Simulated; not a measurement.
# BH− (quartet): correlated methods under varied settings at distance B1–H2 = 1.069 Å

What do other methods and options give for BH− (quartet) at this geometry, and how long do they take?

Computed with an electronic-structure code, Gaussian basis. Level: the settings change from run to run.

17 further runs of the same task are left out: 11 that didn't finish, 6 set aside as unsound or not needed.

## 1. The geometry

The geometry derives from a PBE0/def2-TZVPD stationary point (not a proven minimum). One bond is set to the value named and the two fragments are kept rigid.

2 atoms, charge -1, spin multiplicity 4.

Atoms are counted from 1 here; the program's logs count them from 0.

Bond lengths: B1–H2 1.069 Å.

## 2. MRCISD+Q(5,4)/STO-3G

Contents of in.yaml:

```yaml
crystal:
  periodic: [false, false, false]
  atoms:
    - {symbol: B, position_ang: [0.000000, 0.000000, 0.000000]}
    - {symbol: H, position_ang: [0.000000, 0.000000, 1.069000]}
basis:
  gaussian: {orbitals: STO-3G}
total_charge: -1
magnetization: {spin_polarized: false, initial_magnetization: 3}
correlation: {method: fic_mrcisd_q, electrons: all, active_space: {window: {electrons: 5, orbitals: 4}, states: [{multiplicity: 4, weights: [1, 1]}], root: 1}}
accuracy: high
```

Run with:

```console
$ dft run in.yaml --threads 1 --pin off --events-out ev --progress --plain --max-ram 2393MiB
```

The program printed:

```text
Functional definition: HF
  name "HF"
  cite "Fock, Z. Phys. 61, 126 (1930) doi:10.1007/BF01340294"
  parent pbe
  exchange = exact_x
  correlation = 0
77 factors; integrals over basis functions are off by at most 2.2e-8 eV
mean field evaluation 1: about -665.0471 eV, gradient 1.1e1 eV
mean field evaluation 2: about -665.0543 eV, gradient 1.1e1 eV
mean field evaluation 4: about -667.0055 eV, gradient 5.3e-1 eV
mean field evaluation 8: about -667.0070 eV, gradient 1.2e-7 eV
mean field -667.00702113 eV, -24.5120559131 hartree, gradient 3.0e-8 eV, S^2 3.750000; 0 other end points of the search recorded, 0 dependent functions left out
reference -667.00702113 eV, -24.5120559131 hartree; 5, 2 occupied and 1, 4 virtual orbitals, 77 factors
state -666.80045257 eV, -24.5044646583 hartree
state -654.56082430 eV, -24.0546666159 hartree
contracted CI cycle   1: correlation 0.00000000 eV, 0.0000000000 hartree, residual 4.93e0 eV
contracted CI cycle   2: correlation -0.61979185 eV, -0.0227769303 hartree, residual 1.23e0 eV
contracted CI cycle   3: correlation -0.63445062 eV, -0.0233156301 hartree, residual 2.70e-1 eV
contracted CI cycle   4: correlation -0.63477386 eV, -0.0233275090 hartree, residual 3.33e-2 eV
contracted CI cycle   5: correlation -0.63478133 eV, -0.0233277835 hartree, residual 5.65e-3 eV
contracted CI cycle   6: correlation -0.63478156 eV, -0.0233277919 hartree, residual 8.00e-4 eV
contracted CI cycle   7: correlation -0.63478156 eV, -0.0233277922 hartree, residual 1.35e-4 eV
contracted CI cycle   8: correlation -0.63478156 eV, -0.0233277922 hartree, residual 2.23e-5 eV
contracted CI cycle   9: correlation -0.63478156 eV, -0.0233277922 hartree, residual 4.39e-6 eV
contracted CI cycle  10: correlation -0.63478156 eV, -0.0233277922 hartree, residual 2.16e-7 eV
state -666.80045257 eV, -24.5044646583 hartree; corrected -667.44860066 eV, -24.5282836614 hartree
contracted CI cycle   1: correlation 0.00000000 eV, 0.0000000000 hartree, residual 4.32e0 eV
contracted CI cycle   2: correlation -0.79596100 eV, -0.0292510273 hartree, residual 1.49e0 eV
contracted CI cycle   3: correlation -0.81932868 eV, -0.0301097735 hartree, residual 4.40e-1 eV
contracted CI cycle   4: correlation -0.82066078 eV, -0.0301587273 hartree, residual 7.79e-2 eV
contracted CI cycle   5: correlation -0.82071408 eV, -0.0301606861 hartree, residual 2.47e-2 eV
contracted CI cycle   6: correlation -0.82071896 eV, -0.0301608655 hartree, residual 2.43e-3 eV
contracted CI cycle   7: correlation -0.82071906 eV, -0.0301608690 hartree, residual 8.50e-4 eV
contracted CI cycle   8: correlation -0.82071906 eV, -0.0301608692 hartree, residual 1.68e-4 eV
contracted CI cycle   9: correlation -0.82071906 eV, -0.0301608692 hartree, residual 1.91e-5 eV
contracted CI cycle  10: correlation -0.82071906 eV, -0.0301608692 hartree, residual 3.25e-6 eV
contracted CI cycle  11: correlation -0.82071906 eV, -0.0301608692 hartree, residual 3.37e-7 eV
state -654.56082430 eV, -24.0546666159 hartree; corrected -655.42234627 eV, -24.0863269643 hartree
Total energy: -655.42234627 eV, -24.0863269643 hartree
```

Wall time 1.1 s (1 thread of AMD EPYC, shared host).

From the report: 2 determinants; active occupations (of the averaged states) 1.50, 1.50, 1.00, 1.00.

## 3. MRCISD+Q(relaxed)(5,5)/def2-SVPD

Contents of in.yaml:

```yaml
crystal:
  periodic: [false, false, false]
  atoms:
    - {symbol: B, position_ang: [0.000000, 0.000000, 0.000000]}
    - {symbol: H, position_ang: [0.000000, 0.000000, 1.069000]}
basis:
  gaussian: {orbitals: def2-SVPD}
total_charge: -1
magnetization: {spin_polarized: false, initial_magnetization: 3}
correlation: {method: fic_mrcisd_q_relaxed, electrons: outside_noble_gas, active_space: {window: {electrons: 5, orbitals: 5}, states: [{multiplicity: 4, weights: [1, 1, 1]}], root: 2}}
scf: {lower_state_search: off}
```

The command is unchanged.

The program printed:

```text
Functional definition: HF
  name "HF"
  cite "Fock, Z. Phys. 61, 126 (1930) doi:10.1007/BF01340294"
  parent pbe
  exchange = exact_x
  correlation = 0
these checks for a lower state are left out or cut short: stability, starts, cluster_reference, orbital_swaps, neighbouring_geometries, increment
454 factors; integrals over basis functions are off by at most 1.2e-7 eV
mean field evaluation 1: about -676.9630 eV, gradient 1.6e1 eV
mean field evaluation 2: about -676.9656 eV, gradient 1.6e1 eV
mean field evaluation 4: about -680.1913 eV, gradient 1.5e0 eV
mean field evaluation 8: about -680.2382 eV, gradient 2.0e-4 eV
mean field evaluation 16: about -680.2382 eV, gradient 1.7e-5 eV
a density is far from that of the atoms, so the factors are made again for it
466 factors; integrals over basis functions are off by at most 1.2e-7 eV
mean field evaluation 32: about -680.2382 eV, gradient 2.0e-4 eV
mean field -680.23824264 eV, -24.9982943350 hartree, gradient 8.4e-7 eV, S^2 3.750000; 1 other end points of the search recorded, 0 dependent functions left out
reference -680.23824264 eV, -24.9982943350 hartree; 5, 2 occupied and 23, 26 virtual orbitals, 466 factors
state -681.86783481 eV, -25.0581807426 hartree
state -680.22037532 eV, -24.9976377229 hartree
state -680.22037532 eV, -24.9976377229 hartree
contracted CI cycle   1: correlation 0.00000000 eV, 0.0000000000 hartree, residual 1.08e1 eV
contracted CI cycle   2: correlation -2.00382008 eV, -0.0736390299 hartree, residual 2.05e0 eV
contracted CI cycle   3: correlation -2.09336600 eV, -0.0769297816 hartree, residual 7.12e-1 eV
contracted CI cycle   4: correlation -2.10341506 eV, -0.0772990779 hartree, residual 2.25e-1 eV
contracted CI cycle   5: correlation -2.10455050 eV, -0.0773408044 hartree, residual 6.24e-2 eV
contracted CI cycle   6: correlation -2.10463062 eV, -0.0773437486 hartree, residual 1.81e-2 eV
contracted CI cycle   7: correlation -2.10463794 eV, -0.0773440176 hartree, residual 5.13e-3 eV
contracted CI cycle   8: correlation -2.10463861 eV, -0.0773440422 hartree, residual 1.62e-3 eV
contracted CI cycle   9: correlation -2.10463867 eV, -0.0773440445 hartree, residual 5.87e-4 eV
state -681.86783481 eV, -25.0581807426 hartree; corrected -684.08526572 eV, -25.1396698255 hartree
contracted CI cycle   1: correlation 0.00000000 eV, 0.0000000000 hartree, residual 9.59e0 eV
contracted CI cycle   2: correlation -1.57843143 eV, -0.0580062851 hartree, residual 1.58e0 eV
contracted CI cycle   3: correlation -1.63056704 eV, -0.0599222334 hartree, residual 5.24e-1 eV
contracted CI cycle   4: correlation -1.63611236 eV, -0.0601260202 hartree, residual 1.53e-1 eV
contracted CI cycle   5: correlation -1.63671876 eV, -0.0601483051 hartree, residual 5.01e-2 eV
contracted CI cycle   6: correlation -1.63678015 eV, -0.0601505609 hartree, residual 1.71e-2 eV
contracted CI cycle   7: correlation -1.63678765 eV, -0.0601508366 hartree, residual 6.02e-3 eV
contracted CI cycle   8: correlation -1.63678849 eV, -0.0601508675 hartree, residual 1.95e-3 eV
contracted CI cycle   9: correlation -1.63678857 eV, -0.0601508707 hartree, residual 6.70e-4 eV
contracted CI cycle   1: correlation 0.00000000 eV, 0.0000000000 hartree, residual 9.59e0 eV
contracted CI cycle   2: correlation -1.57843143 eV, -0.0580062850 hartree, residual 1.58e0 eV
contracted CI cycle   3: correlation -1.63056704 eV, -0.0599222333 hartree, residual 5.24e-1 eV
contracted CI cycle   4: correlation -1.63611236 eV, -0.0601260202 hartree, residual 1.53e-1 eV
contracted CI cycle   5: correlation -1.63671876 eV, -0.0601483051 hartree, residual 5.01e-2 eV
contracted CI cycle   6: correlation -1.63678015 eV, -0.0601505609 hartree, residual 1.71e-2 eV
contracted CI cycle   7: correlation -1.63678765 eV, -0.0601508365 hartree, residual 6.02e-3 eV
contracted CI cycle   8: correlation -1.63678849 eV, -0.0601508675 hartree, residual 1.95e-3 eV
contracted CI cycle   9: correlation -1.63678857 eV, -0.0601508706 hartree, residual 6.70e-4 eV
state -680.22037532 eV, -24.9976377229 hartree; corrected -681.92371330 eV, -25.0602342394 hartree
state -680.22037532 eV, -24.9976377229 hartree; corrected -681.92371330 eV, -25.0602342393 hartree
Total energy: -681.92371330 eV, -25.0602342393 hartree
Checks for a lower state left out: stability, starts, cluster_reference, orbital_swaps, neighbouring_geometries, increment
```

Wall time 2.2 s (1 thread of AMD EPYC, shared host).

From the report: 11 determinants; active occupations (of the averaged states) 1.99, 1.00, 0.67, 0.67, 0.67.

## 4. CASCI(3,7)/def2-mTZVP

Contents of in.yaml:

```yaml
crystal:
  periodic: [false, false, false]
  atoms:
    - {symbol: B, position_ang: [0.000000, 0.000000, 0.000000]}
    - {symbol: H, position_ang: [0.000000, 0.000000, 1.069000]}
basis:
  gaussian: {orbitals: def2-mTZVP, point_charges: [{charge: 1.00, position_ang: [2.980, 0.945, 0.913]}]}
total_charge: -1
magnetization: {spin_polarized: false, initial_magnetization: 3}
correlation: {active_space: {window: {electrons: 3, orbitals: 7}, fixed_orbitals: true, states: [{multiplicity: 4, weights: [1, 0.5, 1]}], root: 2}}
accuracy: high
scf: {lower_state_search: off}
```

Launched as before.

The program printed:

```text
Functional definition: HF
  name "HF"
  cite "Fock, Z. Phys. 61, 126 (1930) doi:10.1007/BF01340294"
  parent pbe
  exchange = exact_x
  correlation = 0
these checks for a lower state are left out or cut short: stability, starts, cluster_reference, orbital_swaps, neighbouring_geometries, increment
370 factors; integrals over basis functions are off by at most 7.2e-9 eV
mean field evaluation 1: about -684.5252 eV, gradient 1.5e1 eV
mean field evaluation 2: about -684.5621 eV, gradient 1.5e1 eV
mean field evaluation 4: about -687.8618 eV, gradient 2.1e0 eV
mean field evaluation 8: about -687.9511 eV, gradient 1.2e-3 eV
mean field evaluation 16: about -687.9511 eV, gradient 7.5e-9 eV
mean field -687.95109668 eV, -25.2817364930 hartree, gradient 2.1e-8 eV, S^2 3.750000; 0 other end points of the search recorded, 0 dependent functions left out
reference -687.95109668 eV, -25.2817364930 hartree; 5, 2 occupied and 17, 20 virtual orbitals, 370 factors
state -688.07842027 eV, -25.2864155486 hartree
state -685.50644985 eV, -25.1918973790 hartree
state -684.52974430 eV, -25.1560041120 hartree
Total energy: -684.52974430 eV, -25.1560041120 hartree
Checks for a lower state left out: stability, starts, cluster_reference, orbital_swaps, neighbouring_geometries, increment
```

Run time: 0.33 s. Hardware: 1 thread of AMD EPYC, shared host.

From the report: 35 determinants; active occupations (of the averaged states) 1.00, 0.79, 0.61, 0.59, 0.01, 0.01, 0.00.

## 5. CCSDT(Q)/6-31++G**

Contents of in.yaml:

```yaml
crystal:
  periodic: [false, false, false]
  atoms:
    - {symbol: B, position_ang: [0.000000, 0.000000, 0.000000]}
    - {symbol: H, position_ang: [0.000000, 0.000000, 1.069000]}
basis:
  gaussian: {orbitals: "6-31++G**"}
total_charge: -1
magnetization: {spin_polarized: false, initial_magnetization: 3}
hamiltonian: {xc: {name: PBE}}
correlation: {method: ccsdt_q, electrons: valence}
```

Launched as before.

The program printed:

```text
Functional definition: PBE
  name "PBE"
  cite "Perdew, Burke & Ernzerhof, Phys. Rev. Lett. 77, 3865 (1996) doi:10.1103/PhysRevLett.77.3865"
  parent pbe
  parameter kappa = 0.804
  parameter beta = 0.06672455060314922
  exchange = pbe_x(kappa = kappa, mu = beta*pi^2/3)
  correlation = pbe_c(beta = beta)
378 factors; integrals over basis functions are off by at most 1.2e-7 eV
mean field evaluation 1: about -684.7114 eV, gradient 1.1e1 eV
mean field evaluation 2: about -684.7055 eV, gradient 1.1e1 eV
mean field evaluation 4: about -686.1277 eV, gradient 2.3e0 eV
mean field evaluation 8: about -686.1718 eV, gradient 6.3e-2 eV
mean field evaluation 16: about -686.1719 eV, gradient 8.3e-6 eV
mean field -686.17187051 eV, -25.2163511373 hartree, gradient 8.3e-6 eV, S^2 3.750000; 0 other end points of the search recorded, 0 dependent functions left out
1 core orbitals not correlated: weight in the atoms' cores, before any rotation towards them, 1.000 or more for the frozen orbitals, at most 0.000 for the correlated occupied ones
reference -682.80936272 eV, -25.0927812551 hartree; 4, 1 occupied and 20, 23 virtual orbitals, 378 factors
second order -1.55163643 eV of doubles, -0.09933588 eV of singles
cycle   1  -1.88842798 eV  change   -2.4e-1 eV  update   4.2e-2
cycle   2  -2.00959420 eV  change   -1.2e-1 eV  update   1.8e-2
cycle   3  -2.01753226 eV  change   -7.9e-3 eV  update   6.3e-3
cycle   4  -2.02136506 eV  change   -3.8e-3 eV  update   3.1e-3
cycle   5  -2.02136917 eV  change   -4.1e-6 eV  update   9.3e-4
cycle   6  -2.02153138 eV  change   -1.6e-4 eV  update   3.8e-4
cycle   7  -2.02174513 eV  change   -2.1e-4 eV  update   1.1e-4
cycle   8  -2.02179454 eV  change   -4.9e-5 eV  update   4.7e-5
cycle   9  -2.02177401 eV  change    2.1e-5 eV  update   1.9e-5
cycle  10  -2.02176684 eV  change    7.2e-6 eV  update   7.6e-6
cycle  11  -2.02176865 eV  change   -1.8e-6 eV  update   2.9e-6
cycle  12  -2.02176953 eV  change   -8.8e-7 eV  update   1.3e-6
cycle  13  -2.02176940 eV  change    1.3e-7 eV  update   5.1e-7
perturbative correction -0.00176306 eV, -0.0000647914 hartree
Total energy: -684.83289518 eV, -25.1671447015 hartree
```

It took 5 s on 1 thread of AMD EPYC, shared host.

From the report: correlation -2.0235 eV; T1 0.023; largest double amplitude 0.10. The orbitals are Kohn-Sham ones, so correlation energy and T1 don't compare with those on Hartree-Fock orbitals.

## 6. NEVPT2(3,10)/aug-cc-pVDZ

Contents of in.yaml:

```yaml
crystal:
  periodic: [false, false, false]
  atoms:
    - {symbol: B, position_ang: [0.000000, 0.000000, 0.000000]}
    - {symbol: H, position_ang: [0.000000, 0.000000, 1.069000]}
basis:
  gaussian: {orbitals: aug-cc-pVDZ}
total_charge: -1
magnetization: {spin_polarized: false, initial_magnetization: 3}
correlation: {method: sc_nevpt2, electrons: outside_noble_gas, active_space: {window: {electrons: 3, orbitals: 10}}}
output: {forces: true}
```

Launched as before.

The program printed:

```text
Functional definition: HF
  name "HF"
  cite "Fock, Z. Phys. 61, 126 (1930) doi:10.1007/BF01340294"
  parent pbe
  exchange = exact_x
  correlation = 0
313 factors; integrals over basis functions are off by at most 1.3e-3 eV
mean field evaluation 1: about -675.6574 eV, gradient 1.9e1 eV
mean field evaluation 2: about -675.6814 eV, gradient 1.9e1 eV
mean field evaluation 4: about -682.7753 eV, gradient 3.6e0 eV
mean field evaluation 8: about -683.0020 eV, gradient 2.0e-1 eV
mean field evaluation 16: about -683.0099 eV, gradient 4.7e-1 eV
mean field evaluation 32: about -682.7810 eV, gradient 2.0e0 eV
mean field -683.02368832 eV, -25.1006575757 hartree, gradient 6.4e-7 eV, S^2 3.750000; 4 other end points of the search recorded, 0 dependent functions left out
reference -683.02368832 eV, -25.1006575757 hartree; 5, 2 occupied and 27, 30 virtual orbitals, 313 factors
state -683.52213467 eV, -25.1189751410 hartree
state -683.52213467 eV, -25.1189751410 hartree; corrected -684.82372985 eV, -25.1668078816 hartree
the calculation of the forces begins
Total energy: -684.82372985 eV, -25.1668078816 hartree
Atom 0 at     0.000000     0.000000     0.000000 Å, force    -0.000000    -0.000000    -4.734168 eV/Å
Atom 1 at     0.000000     0.000000     1.069000 Å, force     0.000000     0.000000     4.734168 eV/Å
Dipole moment:     0.000000     0.000000     0.208245 e Å
```

Wall time 8.5 s (1 thread of AMD EPYC, shared host).

From the report: 36 determinants; active occupations 0.99, 0.98, 0.98, 0.02, 0.02, 0.01, 0.00, 0.00, 0.00, 0.00.

## 7. The runs in one table

Where basis and cores are those of an earlier FCI/aug-cc-pVDZ run (-685.1172 eV), and the state is the same kind, the miss against it is given.

| level | correlated | functions | energy (eV) | from FCI (meV) | time |
| --- | --- | --- | --- | --- | --- |
| MRCISD+Q(5,4)/STO-3G (excited root 1 of an average) | all | 6 | -655.4223 |  | 1.1 s |
| MRCISD+Q(relaxed)(5,5)/def2-SVPD (excited root 2 of an average) | outside noble gas | 28 | -681.9237 |  | 2.2 s |
| CASCI(3,7)/def2-mTZVP (excited root 2 of an average, beside a point charge) |  | 22 | -684.5297 |  | 0.33 s |
| CCSDT(Q)/6-31++G** (on PBE orbitals) | valence | 25 | -684.8329 |  | 5 s |
| NEVPT2(3,10)/aug-cc-pVDZ | outside noble gas | 32 | -684.8237 | 293.5 | 8.5 s |

## 8. Outcome

| quantity | value |
| --- | --- |
| runs | 5 |
| quickest | CASCI(3,7)/def2-mTZVP (excited root 2 of an average, beside a point charge), 0.33 s |
| slowest | NEVPT2(3,10)/aug-cc-pVDZ, 8.5 s |

**Reading.** Total energies in different bases, with other cores or another treatment of relativity can't be set against each other. NEVPT2(3,10)/aug-cc-pVDZ took 26 times as long as CASCI(3,7)/def2-mTZVP (excited root 2 of an average, beside a point charge); the jobs differ in more than the method.
